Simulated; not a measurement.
# C2HFN2: a spread of methods and bases

Aim: run C2HFN2 under a spread of inputs, and see what each costs and gives.

The runs use an electronic-structure code, Gaussian basis; the settings change from run to run.

### 1 The geometry

An earlier PBE0-D4 in a triple-zeta def2 set relaxation fixed the geometry.

SMILES `FC1N=C=N1`, 6 atoms, charge 0, spin multiplicity 1.

Atoms are counted from 1 here; the program's logs count them from 0.

Bond lengths: F1–C2 1.326 Å, C2–N3 1.440 Å, C2–N5 1.441 Å, C2–H6 1.085 Å, N3–C4 1.382 Å, C4–N5 1.382 Å. Angles: F1–C2–N3 117.2°, F1–C2–N5 117.2°, F1–C2–H6 111.3°, N3–C2–N5 70.0°, N3–C2–H6 117.8°, N5–C2–H6 117.9°, C2–N3–C4 95.2°, N3–C4–N5 73.4°, C2–N5–C4 95.2°.

### 2 BHLYP/def2-SVPD

Set apart from the defaults: multiplicity 3, restricted open-shell orbitals, finite nuclei.

File in.yaml:

```yaml
crystal:
  periodic: [false, false, false]
  atoms:
    - {symbol: F, position_ang: [-1.573868, 0.416610, -0.549702]}
    - {symbol: C, position_ang: [-0.405542, 0.279479, 0.062609]}
    - {symbol: N, position_ang: [0.108134, -1.058204, 0.209836]}
    - {symbol: C, position_ang: [1.438371, -0.690685, 0.134577]}
    - {symbol: N, position_ang: [0.757525, 0.103212, -0.768880]}
    - {symbol: H, position_ang: [-0.324610, 0.949578, 0.911560]}
basis:
  gaussian: {orbitals: def2-SVPD, nuclear_model: gaussian}
magnetization: {spin_polarized: false, initial_magnetization: 2}
hamiltonian: {xc: {name: BHLYP}}
```

Run with:

```sh
$ dft run in.yaml --threads 2 --pin off --events-out ev --progress --plain --max-ram 4352MiB
```

What it wrote:

```text
Functional definition: BHLYP
  name "BHLYP"
  cite "Becke, J. Chem. Phys. 98, 1372 (1993) doi:10.1063/1.464304"
  cite "Becke, Phys. Rev. A 38, 3098 (1988) doi:10.1103/PhysRevA.38.3098"
  cite "Lee, Yang & Parr, Phys. Rev. B 37, 785 (1988) doi:10.1103/PhysRevB.37.785"
  parameter a = 0.5
  exchange = (1 - a)*b88_x + a*exact_x
  correlation = lyp_c
1078 factors; their error is unknown
mean field evaluation 1: about -7763.7015 eV, gradient 4.0e1 eV
mean field evaluation 2: about -7745.4122 eV, gradient 9.2e1 eV
mean field evaluation 4: about -7767.4504 eV, gradient 6.9e0 eV
mean field evaluation 8: about -7767.6316 eV, gradient 6.9e-1 eV
mean field evaluation 16: about -7767.6349 eV, gradient 1.1e-2 eV
mean field evaluation 32: about -7584.2066 eV, gradient 1.8e2 eV
mean field -7768.52302959 eV, -285.4879556433 hartree, gradient 1.6e-5 eV, S^2 2.000000; 2 other end points of the search recorded, 0 dependent functions left out
reference -7768.52318094 eV, -285.4879612053 hartree; 19, 17 occupied and 92, 94 virtual orbitals, 1078 factors
Total energy: -7768.52318094 eV, -285.4879612053 hartree
```

Wall time 11 s (2 threads of Arm Neoverse V1, shared host).

### 3 B97M-V/def2-TZVPP

This run has coordinates scaled by 1.25, the search for lower states set to off.

File in.yaml:

```yaml
crystal:
  periodic: [false, false, false]
  atoms:
    - {symbol: F, position_ang: [-1.967335, 0.520762, -0.687128]}
    - {symbol: C, position_ang: [-0.506928, 0.349348, 0.078261]}
    - {symbol: N, position_ang: [0.135168, -1.322755, 0.262295]}
    - {symbol: C, position_ang: [1.797963, -0.863356, 0.168221]}
    - {symbol: N, position_ang: [0.946906, 0.129015, -0.961100]}
    - {symbol: H, position_ang: [-0.405762, 1.186973, 1.139450]}
basis:
  gaussian: {orbitals: def2-TZVPP}
hamiltonian: {xc: {name: B97M-V}}
scf: {lower_state_search: off}
```

Launched as before.

What it wrote, shortened:

```text
Functional definition: B97M-V
  name "B97M-V"
  cite "Mardirossian & Head-Gordon, J. Chem. Phys. 142, 074111 (2015) doi:10.1063/1.4907719"
  cite "Becke, J. Chem. Phys. 107, 8554 (1997) doi:10.1063/1.475007"
  cite "Vydrov & Van Voorhis, J. Chem. Phys. 133, 244103 (2010) doi:10.1063/1.3521275"
  # Of w^i u^j: cxij and so on, Table III.
[...]
  gx(w, u) = cx00 + cx01*u + cx02*u^2 + (cx10 + cx11*u)*w
  gss(w, u) = css00 + css02*u^2 + css10*w + (css32*w^3 + css42*w^4)*u^2
  gos(w, u) = cos00 + cos01*u + cos03*u^3 + cos10*w + cos32*w^3*u^2
[...]
      + integral(e_c_pw_mod_opposite_spin*gos(b97_w_opposite, b97_u_opposite)) + vv10(b, c)
[...]
885 factors; their error is unknown
[...]
mean field -7776.03265054 eV, -285.7639291232 hartree, gradient 8.1e-6 eV, S^2 0.000000; 0 other end points of the search recorded, 0 dependent functions left out
reference -7776.03269521 eV, -285.7639307646 hartree; 18, 18 occupied and 151, 151 virtual orbitals, 885 factors
Total energy: -7776.03269521 eV, -285.7639307646 hartree
Checks for a lower state left out: stability, starts, cluster_reference, orbital_swaps, neighbouring_geometries, increment
```

Run time: 3.9 s. Hardware: 2 threads of Arm Neoverse V1, shared host.

### 4 wB97/6-31G

This run has density fitting with cc-pVTZ-jkfit.

File in.yaml:

```yaml
crystal:
  periodic: [false, false, false]
  atoms:
    - {symbol: F, position_ang: [-1.573868, 0.416610, -0.549702]}
    - {symbol: C, position_ang: [-0.405542, 0.279479, 0.062609]}
    - {symbol: N, position_ang: [0.108134, -1.058204, 0.209836]}
    - {symbol: C, position_ang: [1.438371, -0.690685, 0.134577]}
    - {symbol: N, position_ang: [0.757525, 0.103212, -0.768880]}
    - {symbol: H, position_ang: [-0.324610, 0.949578, 0.911560]}
basis:
  gaussian: {orbitals: 6-31G, fitting: {mean_field: cc-pVTZ-jkfit}}
hamiltonian: {xc: {name: wB97}}
```

The command is unchanged.

What it wrote, shortened:

```text
Functional definition: wB97
  name "wB97"
  cite "Chai & Head-Gordon, J. Chem. Phys. 128, 084106 (2008) doi:10.1063/1.2834918"
  cite "Becke, J. Chem. Phys. 107, 8554 (1997) doi:10.1063/1.475007"
[...]
  # The coefficients of nought are those of the uniform gas.
[...]
      + integral(e_c_pw_opposite_spin*poly(b97_u_opposite, 1, cos1, cos2, cos3, cos4))
425 factors; integrals over basis functions are off by at most 4.8e-3 eV
425 factors; integrals over basis functions are off by at most 1.0e-6 eV
[...]
mean field -7775.78632709 eV, -285.7548769033 hartree, gradient 3.9e-5 eV, S^2 0.000000; 0 other end points of the search recorded, 0 dependent functions left out
reference -7775.78632283 eV, -285.7548767468 hartree; 18, 18 occupied and 29, 29 virtual orbitals, 425 factors
Total energy: -7775.78632283 eV, -285.7548767468 hartree
```

Run time: 1.3 s. Hardware: 2 threads of Arm Neoverse V1, shared host.

### 5 B3LYP/cc-pVDZ

Options: density fitting with cc-pVTZ-jkfit, D3(BJ) with three-body dispersion, the search for lower states set to full.

in.yaml: that of step 4 with these lines changed.

```diff
@@ -10,3 +10,5 @@
 basis:
-  gaussian: {orbitals: 6-31G, fitting: {mean_field: cc-pVTZ-jkfit}}
-hamiltonian: {xc: {name: wB97}}
+  gaussian: {orbitals: cc-pVDZ, fitting: {mean_field: cc-pVTZ-jkfit}}
+hamiltonian: {xc: {name: B3LYP}, dispersion: d3bjatm}
+scf: {lower_state_search: full}
+output: {forces: true}
```

The command is unchanged.

What it wrote, shortened:

```text
Functional definition: B3LYP
  name "B3LYP"
  cite "Stephens, Devlin, Chabalowski & Frisch, J. Phys. Chem. 98, 11623 (1994) doi:10.1021/j100096a001"
  cite "Becke, Phys. Rev. A 38, 3098 (1988) doi:10.1103/PhysRevA.38.3098"
  cite "Lee, Yang & Parr, Phys. Rev. B 37, 785 (1988) doi:10.1103/PhysRevB.37.785"
  cite "Vosko, Wilk & Nusair, Can. J. Phys. 58, 1200 (1980) doi:10.1139/p80-159"
[...]
425 factors; integrals over basis functions are off by at most 1.6e-1 eV
[...]
mean field -7781.63160195 eV, -285.9696867922 hartree, gradient 5.9e-5 eV, S^2 0.000000; 0 other end points of the search recorded, 0 dependent functions left out
[...]
reference -7781.63176098 eV, -285.9696926365 hartree; 18, 18 occupied and 57, 57 virtual orbitals, 425 factors
Total energy: -7781.79738573 eV, -285.9757792338 hartree
Atom 0 at    -1.573868     0.416610    -0.549702 Å, force    -0.547760     0.077455    -0.272011 eV/Å
Atom 1 at    -0.405542     0.279479     0.062609 Å, force     0.022955     0.091399     0.124274 eV/Å
Atom 2 at     0.108134    -1.058204     0.209836 Å, force    -0.502041    -0.766128     0.415597 eV/Å
Atom 3 at     1.438371    -0.690685     0.134577 Å, force     0.734960    -0.215345     0.232774 eV/Å
Atom 4 at     0.757525     0.103212    -0.768880 Å, force     0.269044     0.616052    -0.748443 eV/Å
Atom 5 at    -0.324610     0.949578     0.911560 Å, force     0.022843     0.196566     0.247810 eV/Å
Dipole moment:    -0.244371     0.359746     0.264760 e Å
```

Run time: 0.85 s. Hardware: 2 threads of Arm Neoverse V1, shared host.

Largest force 1.006 eV/Å, dipole 2.45 D.

### 6 LC-wPBE/def2-SVP

This run has a grid of angular degree 47, finite nuclei, high accuracy.

in.yaml: that of step 5 with these lines changed.

```diff
@@ -10,5 +10,4 @@
 basis:
-  gaussian: {orbitals: cc-pVDZ, fitting: {mean_field: cc-pVTZ-jkfit}}
-hamiltonian: {xc: {name: B3LYP}, dispersion: d3bjatm}
-scf: {lower_state_search: full}
-output: {forces: true}
+  gaussian: {orbitals: def2-SVP, final_grid: {core_spheres: 20, valence_spheres: 16, degree: 47}, nuclear_model: gaussian}
+hamiltonian: {xc: {name: LC-wPBE}}
+accuracy: high
```

Same command.

What it wrote, shortened:

```text
Functional definition: LC-wPBE
  name "LC-wPBE"
  cite "Vydrov & Scuseria, J. Chem. Phys. 125, 234109 (2006) doi:10.1063/1.2409292"
  cite "Heyd & Scuseria, J. Chem. Phys. 120, 7274 (2004) doi:10.1063/1.1668634"
  cite "Ernzerhof & Perdew, J. Chem. Phys. 109, 3313 (1998) doi:10.1063/1.476928"
  cite "Perdew, Burke & Ernzerhof, Phys. Rev. Lett. 77, 3865 (1996) doi:10.1103/PhysRevLett.77.3865"
  parent pbe
[...]
1801 factors; integrals over basis functions are off by at most 3.3e-9 eV
405 factors; integrals over basis functions are off by at most 2.0e-9 eV
[...]
mean field -7770.19058709 eV, -285.5492372513 hartree, gradient 5.8e-8 eV, S^2 0.000000; 0 other end points of the search recorded, 0 dependent functions left out
reference -7770.19058709 eV, -285.5492372513 hartree; 18, 18 occupied and 57, 57 virtual orbitals, 1801 factors
Total energy: -7770.19058709 eV, -285.5492372513 hartree
```

It took 2.4 s on 2 threads of Arm Neoverse V1, shared host.

### 7 wB97M-V/6-31G*

Set apart from the defaults: charge +1, multiplicity 2, relativity set to none.

in.yaml: that of step 6 with these lines changed.

```diff
@@ -10,4 +10,5 @@
 basis:
-  gaussian: {orbitals: def2-SVP, final_grid: {core_spheres: 20, valence_spheres: 16, degree: 47}, nuclear_model: gaussian}
-hamiltonian: {xc: {name: LC-wPBE}}
-accuracy: high
+  gaussian: {orbitals: "6-31G*"}
+total_charge: 1
+magnetization: {spin_polarized: true, initial_magnetization: 1}
+hamiltonian: {xc: {name: wB97M-V}, pseudopotentials: {relativity: none}}
```

Same command.

What it wrote, shortened:

```text
Functional definition: wB97M-V
  name "wB97M-V"
  cite "Mardirossian & Head-Gordon, J. Chem. Phys. 144, 214110 (2016) doi:10.1063/1.4952647"
  cite "Becke, J. Chem. Phys. 107, 8554 (1997) doi:10.1063/1.475007"
  cite "Vydrov & Van Voorhis, J. Chem. Phys. 133, 244103 (2010) doi:10.1063/1.3521275"
  # Of w^i u^j: cxij and so on, Table III.
[...]
  gx(w, u) = 1 - cx + cx01*u + cx10*w
  gss(w, u) = css00 + css04*u^4 + css10*w + css20*w^2 + css43*w^4*u^3
  gos(w, u) = cos00 + cos10*w + (cos20 + cos21*u)*w^2 + (cos60 + cos61*u)*w^6
[...]
      + integral(e_c_pw_mod_opposite_spin*gos(b97_w_opposite, b97_u_opposite)) + vv10(b, c)
727 factors; integrals over basis functions are off by at most 7.5e-4 eV
155 factors; integrals over basis functions are off by at most 3.5e-6 eV
[...]
mean field -7768.19870119 eV, -285.4760367946 hartree, gradient 2.8e-5 eV, S^2 0.755535; 2 other end points of the search recorded, 0 dependent functions left out
reference -7768.19871966 eV, -285.4760374731 hartree; 18, 17 occupied and 59, 60 virtual orbitals, 727 factors
Total energy: -7768.19871966 eV, -285.4760374731 hartree
```

Run time: 15 s. Hardware: 2 threads of Arm Neoverse V1, shared host.

⟨S²⟩ 0.756.

### 8 SVWN5/cc-pVTZ-DK

Options: multiplicity 3, finite nuclei, the search for lower states set to off.

in.yaml: that of step 7 with these lines changed.

```diff
@@ -10,5 +10,6 @@
 basis:
-  gaussian: {orbitals: "6-31G*"}
-total_charge: 1
-magnetization: {spin_polarized: true, initial_magnetization: 1}
-hamiltonian: {xc: {name: wB97M-V}, pseudopotentials: {relativity: none}}
+  gaussian: {orbitals: cc-pVTZ-DK, nuclear_model: gaussian}
+magnetization: {spin_polarized: true, initial_magnetization: 2}
+hamiltonian: {xc: {name: SVWN5}}
+scf: {lower_state_search: off}
+output: {forces: true}
```

The command is unchanged.

What it wrote, shortened:

```text
Functional definition: SVWN5
  name "SVWN5"
  cite "Dirac, Proc. Camb. Phil. Soc. 26, 376 (1930) doi:10.1017/S0305004100016108"
  cite "Slater, Phys. Rev. 81, 385 (1951) doi:10.1103/PhysRev.81.385"
  cite "Vosko, Wilk & Nusair, Can. J. Phys. 58, 1200 (1980) doi:10.1139/p80-159"
[...]
892 factors; their error is unknown
[...]
mean field -7726.30776741 eV, -283.9365733727 hartree, gradient 1.9e-6 eV, S^2 2.004567; 0 other end points of the search recorded, 0 dependent functions left out
[...]
reference -7726.30779063 eV, -283.9365742260 hartree; 19, 17 occupied and 145, 147 virtual orbitals, 892 factors
Total energy: -7726.30779063 eV, -283.9365742260 hartree
Relativity: scalar
Atom 0 at    -1.573868     0.416610    -0.549702 Å, force     0.521829    -0.378988    -0.104102 eV/Å
Atom 1 at    -0.405542     0.279479     0.062609 Å, force     0.536564     0.656813     1.134848 eV/Å
Atom 2 at     0.108134    -1.058204     0.209836 Å, force    -0.857056    -1.290740    -1.075427 eV/Å
Atom 3 at     1.438371    -0.690685     0.134577 Å, force     0.133259     1.019745     1.297830 eV/Å
Atom 4 at     0.757525     0.103212    -0.768880 Å, force    -0.380882    -0.436756    -1.793666 eV/Å
Atom 5 at    -0.324610     0.949578     0.911560 Å, force     0.046286     0.429927     0.540516 eV/Å
Dipole moment:     0.051946     0.229495     0.306759 e Å
Checks for a lower state left out: stability, starts, cluster_reference, orbital_swaps, neighbouring_geometries, increment
```

Wall time 2.8 s (2 threads of Arm Neoverse V1, shared host).

Largest force 1.886 eV/Å, dipole 1.86 D, ⟨S²⟩ 2.005.

### 9 r2SCANh/STO-3G

Options: density fitting with cc-pVTZ-jkfit, D3(BJ) with three-body dispersion, high accuracy.

in.yaml: that of step 8 with these lines changed.

```diff
@@ -10,6 +10,5 @@
 basis:
-  gaussian: {orbitals: cc-pVTZ-DK, nuclear_model: gaussian}
-magnetization: {spin_polarized: true, initial_magnetization: 2}
-hamiltonian: {xc: {name: SVWN5}}
-scf: {lower_state_search: off}
+  gaussian: {orbitals: STO-3G, fitting: {mean_field: cc-pVTZ-jkfit}}
+hamiltonian: {xc: {name: r2SCANh}, dispersion: d3bjatm}
+accuracy: high
 output: {forces: true}
```

The command is unchanged.

What it wrote, shortened:

```text
Functional definition: r2SCANh
  name "r2SCANh"
  cite "Bursch, Neugebauer, Ehlert & Grimme, J. Chem. Phys. 156, 134105 (2022) doi:10.1063/5.0086040"
  cite "Furness, Kaplan, Ning, Perdew & Sun, J. Phys. Chem. Lett. 11, 8208 (2020) doi:10.1021/acs.jpclett.0c02405"
  cite "Furness, Kaplan, Ning, Perdew & Sun, J. Phys. Chem. Lett. 11, 9248 (2020) doi:10.1021/acs.jpclett.0c03077"
  parent r2scan
[...]
425 factors; integrals over basis functions are off by at most 8.0e-4 eV
[...]
mean field -7673.39149977 eV, -281.9919364049 hartree, gradient 2.0e-8 eV, S^2 0.000000; 0 other end points of the search recorded, 0 dependent functions left out
[...]
reference -7673.39150000 eV, -281.9919364133 hartree; 18, 18 occupied and 8, 8 virtual orbitals, 425 factors
Total energy: -7673.41583644 eV, -281.9928307613 hartree
Atom 0 at    -1.573868     0.416610    -0.549702 Å, force    -2.215756     0.379535    -1.020052 eV/Å
Atom 1 at    -0.405542     0.279479     0.062609 Å, force    -3.335147     2.899218     1.227122 eV/Å
Atom 2 at     0.108134    -1.058204     0.209836 Å, force    -2.702090    -5.237463     1.434785 eV/Å
Atom 3 at     1.438371    -0.690685     0.134577 Å, force     6.138103    -1.437338     2.368461 eV/Å
Atom 4 at     0.757525     0.103212    -0.768880 Å, force     1.693985     2.632238    -5.195271 eV/Å
Atom 5 at    -0.324610     0.949578     0.911560 Å, force     0.420905     0.763810     1.184956 eV/Å
Dipole moment:    -0.335786     0.372791     0.219593 e Å
```

Wall time 2.5 s (2 threads of Arm Neoverse V1, shared host).

Largest force 6.734 eV/Å, dipole 2.63 D.

### 10 All runs side by side

```tsv
level	charge	multiplicity	geometry	functions	energy (eV)	time
BHLYP/def2-SVPD	0	3	relaxed	111	-7768.523	11 s
B97M-V/def2-TZVPP	0	1	scaled	169	-7776.033	3.9 s
wB97/6-31G	0	1	relaxed	47	-7775.786	1.3 s
B3LYP/cc-pVDZ	0	1	relaxed	75	-7781.797	0.85 s
LC-wPBE/def2-SVP	0	1	relaxed	75	-7770.191	2.4 s
wB97M-V/6-31G*	1	2	relaxed	77	-7768.199	15 s
SVWN5/cc-pVTZ-DK	0	3	relaxed	164	-7726.308	2.8 s
r2SCANh/STO-3G	0	1	relaxed	26	-7673.416	2.5 s
```

### 11 What came out

```
                                         quantity                  value
                                             runs                      8
                                         quickest  B3LYP/cc-pVDZ, 0.85 s
                                          slowest   wB97M-V/6-31G*, 15 s
spread of total energies, same state and geometry               108.4 eV
                  dipole, same state and geometry         2.45 to 2.63 D
```

**Reading.** wB97M-V/6-31G* took 18 times as long as B3LYP/cc-pVDZ. The jobs differ in tasks and options as well as level. Total energies at one charge and spin differ by 108 eV between levels, so only differences within one level mean anything. At the PBE0-D4/def2-TZVP geometry and in the same state, runs without warnings or point charges leave forces up to 6.73 eV/Å (r2SCANh/STO-3G).
